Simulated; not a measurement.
# CH3O (doublet): PBE, r2SCAN, PBE0, B3LYP, CAM-B3LYP over a series of basis sets

Aim: see how these functionals change with the basis for CH3O (doublet), beside the wave-function levels in the same sets.

Method: all electrons in the functionals; program: unnamed code, Gaussian basis.

To be run: PBE, r2SCAN, PBE0, B3LYP, CAM-B3LYP, at STO-3G; 6-31G; 6-31G*; cc-pVDZ; cc-pVTZ; cc-pVQZ.

21 further runs of the same task are left out: 7 for a known fault of the program, 1 that didn't finish, 13 set aside as unsound or not needed.

**1. What is computed**

The geometry is an MP2(full)/6-31G* stationary point (not a proven minimum).

5 atoms, charge 0, spin multiplicity 2.

Atoms are counted from 1 here; the program's logs count them from 0.

Bond lengths: C1–O2 1.373 Å, C1–H4 1.086 Å, C1–H5 1.080 Å, O2–H3 0.970 Å. Angles: O2–C1–H4 118.2°, O2–C1–H5 112.2°, H4–C1–H5 119.3°, C1–O2–H3 108.5°.

Geometry (Å):

```xyz
5

C     0.72722    0.05606   -0.07403
O    -0.63232   -0.09921    0.03839
H    -1.05208    0.76672   -0.08718
H     1.16256    1.00170    0.23398
H     1.26091   -0.86168    0.12600
```

No dispersion term is added. B3LYP takes the VWN-RPA correlation.

**2. PBE, STO-3G**

Contents of in.yaml:

```yaml
crystal:
  periodic: [false, false, false]
  atoms:
    - {symbol: C, position_ang: [0.727223, 0.056064, -0.074030]}
    - {symbol: O, position_ang: [-0.632319, -0.099210, 0.038389]}
    - {symbol: H, position_ang: [-1.052075, 0.766720, -0.087183]}
    - {symbol: H, position_ang: [1.162558, 1.001701, 0.233977]}
    - {symbol: H, position_ang: [1.260906, -0.861678, 0.125999]}
basis:
  gaussian: {orbitals: STO-3G}
magnetization: {spin_polarized: true, initial_magnetization: 1}
hamiltonian: {xc: {name: PBE}}
output: {orbitals: {seedname: orbitals}}
```

Command:

```console
> dft run in.yaml --threads 1 --pin off --events-out ev --progress --plain --max-ram 3956MiB --backend cpu
```

Log, cut to the lines that bear on the results:

```text
Functional definition: PBE
  name "PBE"
  cite "Perdew, Burke & Ernzerhof, Phys. Rev. Lett. 77, 3865 (1996) doi:10.1103/PhysRevLett.77.3865"
  parent pbe
[...]
178 factors; integrals over basis functions are off by at most 2.2e-5 eV
[...]
mean field -3085.06859325 eV, -113.3741796674 hartree, gradient 5.8e-5 eV, S^2 0.751282; 0 other end points of the search recorded, 0 dependent functions left out
reference -3085.06860894 eV, -113.3741802439 hartree; 9, 8 occupied and 4, 5 virtual orbitals, 178 factors
Total energy: -3085.06860894 eV, -113.3741802439 hartree
```

Wall time 0.33 s (1 thread of AMD EPYC 7R13, shared host).

From the report: ⟨S²⟩ of the determinant 0.751 (pure doublet: 0.75).

**3. PBE, 6-31G**

Changes to in.yaml since step 2:

```diff
@@ -9,3 +9,3 @@
 basis:
-  gaussian: {orbitals: STO-3G}
+  gaussian: {orbitals: 6-31G}
 magnetization: {spin_polarized: true, initial_magnetization: 1}
```

Same command.

Log, cut to the lines that bear on the results:

```text
Functional definition: PBE
  name "PBE"
  cite "Perdew, Burke & Ernzerhof, Phys. Rev. Lett. 77, 3865 (1996) doi:10.1103/PhysRevLett.77.3865"
  parent pbe
[...]
298 factors; integrals over basis functions are off by at most 2.6e-4 eV
[...]
mean field -3125.99455746 eV, -114.8781811114 hartree, gradient 4.5e-5 eV, S^2 0.751830; 0 other end points of the search recorded, 0 dependent functions left out
reference -3125.99457340 eV, -114.8781816972 hartree; 9, 8 occupied and 15, 16 virtual orbitals, 298 factors
Total energy: -3125.99457340 eV, -114.8781816972 hartree
```

It took 0.46 s on 1 thread of AMD EPYC 7R13, shared host.

From the report: ⟨S²⟩ of the determinant 0.752 (pure doublet: 0.75).

**4. PBE, 6-31G***

Changes to in.yaml since step 3:

```diff
@@ -9,3 +9,3 @@
 basis:
-  gaussian: {orbitals: 6-31G}
+  gaussian: {orbitals: "6-31G*"}
 magnetization: {spin_polarized: true, initial_magnetization: 1}
```

Launched as before.

Log, cut to the lines that bear on the results:

```text
Functional definition: PBE
  name "PBE"
  cite "Perdew, Burke & Ernzerhof, Phys. Rev. Lett. 77, 3865 (1996) doi:10.1103/PhysRevLett.77.3865"
  parent pbe
[...]
438 factors; their error is unknown
[...]
mean field -3126.92982831 eV, -114.9125516813 hartree, gradient 4.9e-5 eV, S^2 0.752173; 0 other end points of the search recorded, 0 dependent functions left out
reference -3126.92984424 eV, -114.9125522668 hartree; 9, 8 occupied and 27, 28 virtual orbitals, 438 factors
Total energy: -3126.92984424 eV, -114.9125522668 hartree
```

Wall time 0.51 s (1 thread of AMD EPYC 7R13, shared host).

From the report: ⟨S²⟩ of the determinant 0.752 (pure doublet: 0.75).

**5. PBE, cc-pVDZ**

Changes to in.yaml since step 4:

```diff
@@ -9,3 +9,3 @@
 basis:
-  gaussian: {orbitals: "6-31G*"}
+  gaussian: {orbitals: cc-pVDZ}
 magnetization: {spin_polarized: true, initial_magnetization: 1}
```

Same command.

Log, cut to the lines that bear on the results:

```text
Functional definition: PBE
  name "PBE"
  cite "Perdew, Burke & Ernzerhof, Phys. Rev. Lett. 77, 3865 (1996) doi:10.1103/PhysRevLett.77.3865"
  parent pbe
[...]
489 factors; their error is unknown
[...]
mean field -3127.26614309 eV, -114.9249110213 hartree, gradient 4.8e-5 eV, S^2 0.752221; 0 other end points of the search recorded, 0 dependent functions left out
reference -3127.26616322 eV, -114.9249117614 hartree; 9, 8 occupied and 34, 35 virtual orbitals, 489 factors
Total energy: -3127.26616322 eV, -114.9249117614 hartree
```

It took 0.57 s on 1 thread of AMD EPYC 7R13, shared host.

From the report: ⟨S²⟩ of the determinant 0.752 (pure doublet: 0.75).

**6. PBE, cc-pVTZ**

Changes to in.yaml since step 5:

```diff
@@ -9,3 +9,3 @@
 basis:
-  gaussian: {orbitals: cc-pVDZ}
+  gaussian: {orbitals: cc-pVTZ}
 magnetization: {spin_polarized: true, initial_magnetization: 1}
```

Command:

```console
> dft run in.yaml --threads 5 --pin off --events-out ev --progress --plain --max-ram 130560MiB --backend cuda --devices 0, --max-vram 75GiB
```

Log, cut to the lines that bear on the results:

```text
Functional definition: PBE
  name "PBE"
  cite "Perdew, Burke & Ernzerhof, Phys. Rev. Lett. 77, 3865 (1996) doi:10.1103/PhysRevLett.77.3865"
  parent pbe
[...]
511 factors; their error is unknown
[...]
mean field -3128.47042763 eV, -114.9691676621 hartree, gradient 2.6e-5 eV, S^2 0.752725; 0 other end points of the search recorded, 0 dependent functions left out
reference -3128.47045331 eV, -114.9691686057 hartree; 9, 8 occupied and 93, 94 virtual orbitals, 511 factors
Total energy: -3128.47045331 eV, -114.9691686057 hartree
```

Wall time 1.3 s (1 × H100 with 5 threads of AMD EPYC 7R13, shared host); peak host memory 0.76 GiB.

From the report: ⟨S²⟩ of the determinant 0.753 (pure doublet: 0.75).

**7. PBE, cc-pVQZ**

Changes to in.yaml since step 6:

```diff
@@ -9,3 +9,3 @@
 basis:
-  gaussian: {orbitals: cc-pVTZ}
+  gaussian: {orbitals: cc-pVQZ}
 magnetization: {spin_polarized: true, initial_magnetization: 1}
```

The command is unchanged.

Log, cut to the lines that bear on the results:

```text
Functional definition: PBE
  name "PBE"
  cite "Perdew, Burke & Ernzerhof, Phys. Rev. Lett. 77, 3865 (1996) doi:10.1103/PhysRevLett.77.3865"
  parent pbe
[...]
553 factors; their error is unknown
[...]
mean field -3128.77902247 eV, -114.9805083133 hartree, gradient 1.1e-5 eV, S^2 0.752856; 0 other end points of the search recorded, 0 dependent functions left out
reference -3128.77905456 eV, -114.9805094923 hartree; 9, 8 occupied and 191, 192 virtual orbitals, 553 factors
Total energy: -3128.77905456 eV, -114.9805094923 hartree
```

Wall time 1.6 s (1 × H100 with 5 threads of AMD EPYC 7R13, shared host); peak host memory 0.78 GiB.

From the report: ⟨S²⟩ of the determinant 0.753 (pure doublet: 0.75).

**8. r2SCAN, STO-3G**

Changes to in.yaml since step 7:

```diff
@@ -9,5 +9,4 @@
 basis:
-  gaussian: {orbitals: cc-pVQZ}
+  gaussian: {orbitals: STO-3G}
 magnetization: {spin_polarized: true, initial_magnetization: 1}
-hamiltonian: {xc: {name: PBE}}
-output: {orbitals: {seedname: orbitals}}
+hamiltonian: {xc: {name: r2SCAN}}
```

Command:

```console
> dft run in.yaml --threads 1 --pin off --events-out ev --progress --plain --max-ram 3956MiB --backend cpu
```

Log, cut to the lines that bear on the results:

```text
Functional definition: r2SCAN
  name "r2SCAN"
  cite "Furness, Kaplan, Ning, Perdew & Sun, J. Phys. Chem. Lett. 11, 8208 (2020) doi:10.1021/acs.jpclett.0c02405"
  cite "Furness, Kaplan, Ning, Perdew & Sun, J. Phys. Chem. Lett. 11, 9248 (2020) doi:10.1021/acs.jpclett.0c03077"
  parent r2scan
[...]
178 factors; integrals over basis functions are off by at most 2.2e-5 eV
[...]
mean field -3087.55530742 eV, -113.4655647274 hartree, gradient 4.8e-5 eV, S^2 0.752260; 0 other end points of the search recorded, 0 dependent functions left out
reference -3087.55531177 eV, -113.4655648875 hartree; 9, 8 occupied and 4, 5 virtual orbitals, 178 factors
Total energy: -3087.55531177 eV, -113.4655648875 hartree
```

Wall time 0.66 s (1 thread of AMD EPYC 7R13, shared host).

From the report: ⟨S²⟩ of the determinant 0.752 (pure doublet: 0.75).

**9. r2SCAN, 6-31G**

Changes to in.yaml since step 8:

```diff
@@ -9,3 +9,3 @@
 basis:
-  gaussian: {orbitals: STO-3G}
+  gaussian: {orbitals: 6-31G}
 magnetization: {spin_polarized: true, initial_magnetization: 1}
```

Same command.

Log, cut to the lines that bear on the results:

```text
Functional definition: r2SCAN
  name "r2SCAN"
  cite "Furness, Kaplan, Ning, Perdew & Sun, J. Phys. Chem. Lett. 11, 8208 (2020) doi:10.1021/acs.jpclett.0c02405"
  cite "Furness, Kaplan, Ning, Perdew & Sun, J. Phys. Chem. Lett. 11, 9248 (2020) doi:10.1021/acs.jpclett.0c03077"
  parent r2scan
[...]
298 factors; integrals over basis functions are off by at most 2.6e-4 eV
[...]
mean field -3127.95286769 eV, -114.9501476849 hartree, gradient 2.0e-5 eV, S^2 0.753708; 0 other end points of the search recorded, 0 dependent functions left out
reference -3127.95287243 eV, -114.9501478591 hartree; 9, 8 occupied and 15, 16 virtual orbitals, 298 factors
Total energy: -3127.95287243 eV, -114.9501478591 hartree
```

It took 0.94 s on 1 thread of AMD EPYC 7R13, shared host.

From the report: ⟨S²⟩ of the determinant 0.754 (pure doublet: 0.75).

**10. r2SCAN, 6-31G***

Changes to in.yaml since step 9:

```diff
@@ -9,3 +9,3 @@
 basis:
-  gaussian: {orbitals: 6-31G}
+  gaussian: {orbitals: "6-31G*"}
 magnetization: {spin_polarized: true, initial_magnetization: 1}
```

Same command.

Log, cut to the lines that bear on the results:

```text
Functional definition: r2SCAN
  name "r2SCAN"
  cite "Furness, Kaplan, Ning, Perdew & Sun, J. Phys. Chem. Lett. 11, 8208 (2020) doi:10.1021/acs.jpclett.0c02405"
  cite "Furness, Kaplan, Ning, Perdew & Sun, J. Phys. Chem. Lett. 11, 9248 (2020) doi:10.1021/acs.jpclett.0c03077"
  parent r2scan
[...]
438 factors; their error is unknown
[...]
mean field -3128.92326070 eV, -114.9858089705 hartree, gradient 6.1e-5 eV, S^2 0.754488; 0 other end points of the search recorded, 0 dependent functions left out
reference -3128.92326545 eV, -114.9858091450 hartree; 9, 8 occupied and 27, 28 virtual orbitals, 438 factors
Total energy: -3128.92326545 eV, -114.9858091450 hartree
```

Run time: 1 s. Hardware: 1 thread of AMD EPYC 7R13, shared host.

From the report: ⟨S²⟩ of the determinant 0.754 (pure doublet: 0.75).

**11. r2SCAN, cc-pVDZ**

Changes to in.yaml since step 10:

```diff
@@ -9,3 +9,3 @@
 basis:
-  gaussian: {orbitals: "6-31G*"}
+  gaussian: {orbitals: cc-pVDZ}
 magnetization: {spin_polarized: true, initial_magnetization: 1}
```

Launched as before.

Log, cut to the lines that bear on the results:

```text
Functional definition: r2SCAN
  name "r2SCAN"
  cite "Furness, Kaplan, Ning, Perdew & Sun, J. Phys. Chem. Lett. 11, 8208 (2020) doi:10.1021/acs.jpclett.0c02405"
  cite "Furness, Kaplan, Ning, Perdew & Sun, J. Phys. Chem. Lett. 11, 9248 (2020) doi:10.1021/acs.jpclett.0c03077"
  parent r2scan
[...]
489 factors; their error is unknown
[...]
mean field -3129.36313344 eV, -115.0019739954 hartree, gradient 6.5e-5 eV, S^2 0.754505; 0 other end points of the search recorded, 0 dependent functions left out
reference -3129.36314021 eV, -115.0019742441 hartree; 9, 8 occupied and 34, 35 virtual orbitals, 489 factors
Total energy: -3129.36314021 eV, -115.0019742441 hartree
```

Run time: 1.2 s. Hardware: 1 thread of AMD EPYC 7R13, shared host.

From the report: ⟨S²⟩ of the determinant 0.755 (pure doublet: 0.75).

**12. r2SCAN, cc-pVTZ**

Changes to in.yaml since step 11:

```diff
@@ -9,4 +9,5 @@
 basis:
-  gaussian: {orbitals: cc-pVDZ}
+  gaussian: {orbitals: cc-pVTZ}
 magnetization: {spin_polarized: true, initial_magnetization: 1}
 hamiltonian: {xc: {name: r2SCAN}}
+output: {forces: true}
```

Command:

```console
> dft run in.yaml --threads 5 --pin off --events-out ev --progress --plain --max-ram 130560MiB --backend cuda --devices 0, --max-vram 75GiB
```

Log:

```text
Functional definition: r2SCAN
  name "r2SCAN"
  cite "Furness, Kaplan, Ning, Perdew & Sun, J. Phys. Chem. Lett. 11, 8208 (2020) doi:10.1021/acs.jpclett.0c02405"
  cite "Furness, Kaplan, Ning, Perdew & Sun, J. Phys. Chem. Lett. 11, 9248 (2020) doi:10.1021/acs.jpclett.0c03077"
  parent r2scan
  parameter k0 = 0.174
  parameter k1 = 0.065
  parameter a1 = 4.9479
  exchange = r2scan_x(k0 = k0, k1 = k1, a1 = a1)
  correlation = r2scan_c
511 factors; their error is unknown
mean field evaluation 1: about -3126.7836 eV, gradient 3.1e1 eV
mean field evaluation 2: about -3124.0325 eV, gradient 4.2e1 eV
mean field evaluation 4: about -3130.5127 eV, gradient 2.0e0 eV
mean field evaluation 8: about -3130.5172 eV, gradient 4.1e-2 eV
mean field -3130.51718539 eV, -115.0443846224 hartree, gradient 4.6e-5 eV, S^2 0.755467; 0 other end points of the search recorded, 0 dependent functions left out
the calculation of the forces begins
reference -3130.51719377 eV, -115.0443849303 hartree; 9, 8 occupied and 93, 94 virtual orbitals, 511 factors
Total energy: -3130.51719377 eV, -115.0443849303 hartree
Atom 0 at     0.727223     0.056064    -0.074030 Å, force    -0.167520    -0.054127     0.233112 eV/Å
Atom 1 at    -0.632319    -0.099210     0.038389 Å, force    -0.034375     0.422847    -0.153987 eV/Å
Atom 2 at    -1.052075     0.766720    -0.087183 Å, force     0.174403    -0.372255     0.076750 eV/Å
Atom 3 at     1.162558     1.001701     0.233977 Å, force    -0.009952     0.039208    -0.088084 eV/Å
Atom 4 at     1.260906    -0.861678     0.125999 Å, force     0.037443    -0.035673    -0.067791 eV/Å
Dipole moment:    -0.012404     0.296087     0.046792 e Å
```

Wall time 1.5 s (1 × H100 with 5 threads of AMD EPYC 7R13, shared host); peak host memory 0.78 GiB.

From the report: ⟨S²⟩ of the determinant 0.755 (pure doublet: 0.75).

**13. r2SCAN, cc-pVQZ**

Changes to in.yaml since step 12:

```diff
@@ -9,5 +9,4 @@
 basis:
-  gaussian: {orbitals: cc-pVTZ}
+  gaussian: {orbitals: cc-pVQZ}
 magnetization: {spin_polarized: true, initial_magnetization: 1}
 hamiltonian: {xc: {name: r2SCAN}}
-output: {forces: true}
```

Launched as before.

Log, cut to the lines that bear on the results:

```text
Functional definition: r2SCAN
  name "r2SCAN"
  cite "Furness, Kaplan, Ning, Perdew & Sun, J. Phys. Chem. Lett. 11, 8208 (2020) doi:10.1021/acs.jpclett.0c02405"
  cite "Furness, Kaplan, Ning, Perdew & Sun, J. Phys. Chem. Lett. 11, 9248 (2020) doi:10.1021/acs.jpclett.0c03077"
  parent r2scan
[...]
553 factors; their error is unknown
[...]
mean field -3130.78538393 eV, -115.0542407367 hartree, gradient 1.8e-5 eV, S^2 0.755763; 0 other end points of the search recorded, 0 dependent functions left out
reference -3130.78539394 eV, -115.0542411048 hartree; 9, 8 occupied and 191, 192 virtual orbitals, 553 factors
Total energy: -3130.78539394 eV, -115.0542411048 hartree
```

Wall time 1.8 s (1 × H100 with 5 threads of AMD EPYC 7R13, shared host); peak host memory 0.81 GiB.

From the report: ⟨S²⟩ of the determinant 0.756 (pure doublet: 0.75).

**14. PBE0, STO-3G**

Changes to in.yaml since step 13:

```diff
@@ -9,4 +9,5 @@
 basis:
-  gaussian: {orbitals: cc-pVQZ}
+  gaussian: {orbitals: STO-3G}
 magnetization: {spin_polarized: true, initial_magnetization: 1}
-hamiltonian: {xc: {name: r2SCAN}}
+hamiltonian: {xc: {name: PBE0}}
+output: {orbitals: {seedname: orbitals}}
```

Command:

```console
> dft run in.yaml --threads 1 --pin off --events-out ev --progress --plain --max-ram 3956MiB --backend cpu
```

Log, cut to the lines that bear on the results:

```text
Functional definition: PBE0
  name "PBE0"
  cite "Adamo & Barone, J. Chem. Phys. 110, 6158 (1999) doi:10.1063/1.478522"
  cite "Perdew, Burke & Ernzerhof, Phys. Rev. Lett. 77, 3865 (1996) doi:10.1103/PhysRevLett.77.3865"
  parent pbe
[...]
178 factors; integrals over basis functions are off by at most 2.2e-5 eV
[...]
mean field -3085.73590962 eV, -113.3987030916 hartree, gradient 7.8e-5 eV, S^2 0.752026; 0 other end points of the search recorded, 0 dependent functions left out
reference -3085.73592141 eV, -113.3987035248 hartree; 9, 8 occupied and 4, 5 virtual orbitals, 178 factors
Total energy: -3085.73592141 eV, -113.3987035248 hartree
```

It took 0.33 s on 1 thread of AMD EPYC 7R13, shared host.

From the report: ⟨S²⟩ of the determinant 0.752 (pure doublet: 0.75).

**15. PBE0, 6-31G**

Changes to in.yaml since step 14:

```diff
@@ -9,3 +9,3 @@
 basis:
-  gaussian: {orbitals: STO-3G}
+  gaussian: {orbitals: 6-31G}
 magnetization: {spin_polarized: true, initial_magnetization: 1}
```

Launched as before.

Log, cut to the lines that bear on the results:

```text
Functional definition: PBE0
  name "PBE0"
  cite "Adamo & Barone, J. Chem. Phys. 110, 6158 (1999) doi:10.1063/1.478522"
  cite "Perdew, Burke & Ernzerhof, Phys. Rev. Lett. 77, 3865 (1996) doi:10.1103/PhysRevLett.77.3865"
  parent pbe
[...]
298 factors; integrals over basis functions are off by at most 2.6e-4 eV
[...]
mean field -3126.12183950 eV, -114.8828586402 hartree, gradient 5.6e-5 eV, S^2 0.752977; 0 other end points of the search recorded, 0 dependent functions left out
reference -3126.12185127 eV, -114.8828590726 hartree; 9, 8 occupied and 15, 16 virtual orbitals, 298 factors
Total energy: -3126.12185127 eV, -114.8828590726 hartree
```

Run time: 0.48 s. Hardware: 1 thread of AMD EPYC 7R13, shared host.

From the report: ⟨S²⟩ of the determinant 0.753 (pure doublet: 0.75).

**16. PBE0, 6-31G***

Changes to in.yaml since step 15:

```diff
@@ -9,3 +9,3 @@
 basis:
-  gaussian: {orbitals: 6-31G}
+  gaussian: {orbitals: "6-31G*"}
 magnetization: {spin_polarized: true, initial_magnetization: 1}
```

Same command.

Log, cut to the lines that bear on the results:

```text
Functional definition: PBE0
  name "PBE0"
  cite "Adamo & Barone, J. Chem. Phys. 110, 6158 (1999) doi:10.1063/1.478522"
  cite "Perdew, Burke & Ernzerhof, Phys. Rev. Lett. 77, 3865 (1996) doi:10.1103/PhysRevLett.77.3865"
  parent pbe
[...]
366 factors; integrals over basis functions are off by at most 1.7e-3 eV
[...]
mean field -3127.13618213 eV, -114.9201350444 hartree, gradient 3.2e-5 eV, S^2 0.753328; 0 other end points of the search recorded, 0 dependent functions left out
reference -3127.13619392 eV, -114.9201354777 hartree; 9, 8 occupied and 27, 28 virtual orbitals, 366 factors
Total energy: -3127.13619392 eV, -114.9201354777 hartree
```

Run time: 0.6 s. Hardware: 1 thread of AMD EPYC 7R13, shared host.

From the report: ⟨S²⟩ of the determinant 0.753 (pure doublet: 0.75).

**17. PBE0, cc-pVDZ**

Changes to in.yaml since step 16:

```diff
@@ -9,3 +9,3 @@
 basis:
-  gaussian: {orbitals: "6-31G*"}
+  gaussian: {orbitals: cc-pVDZ}
 magnetization: {spin_polarized: true, initial_magnetization: 1}
```

Launched as before.

Log, cut to the lines that bear on the results:

```text
Functional definition: PBE0
  name "PBE0"
  cite "Adamo & Barone, J. Chem. Phys. 110, 6158 (1999) doi:10.1063/1.478522"
  cite "Perdew, Burke & Ernzerhof, Phys. Rev. Lett. 77, 3865 (1996) doi:10.1103/PhysRevLett.77.3865"
  parent pbe
[...]
388 factors; integrals over basis functions are off by at most 1.3e-3 eV
[...]
mean field -3127.50831674 eV, -114.9338107388 hartree, gradient 4.0e-5 eV, S^2 0.753437; 0 other end points of the search recorded, 0 dependent functions left out
reference -3127.50833220 eV, -114.9338113070 hartree; 9, 8 occupied and 34, 35 virtual orbitals, 388 factors
Total energy: -3127.50833220 eV, -114.9338113070 hartree
```

Run time: 0.78 s. Hardware: 1 thread of AMD EPYC 7R13, shared host.

From the report: ⟨S²⟩ of the determinant 0.753 (pure doublet: 0.75).

(Continued in part 2 of 2.)
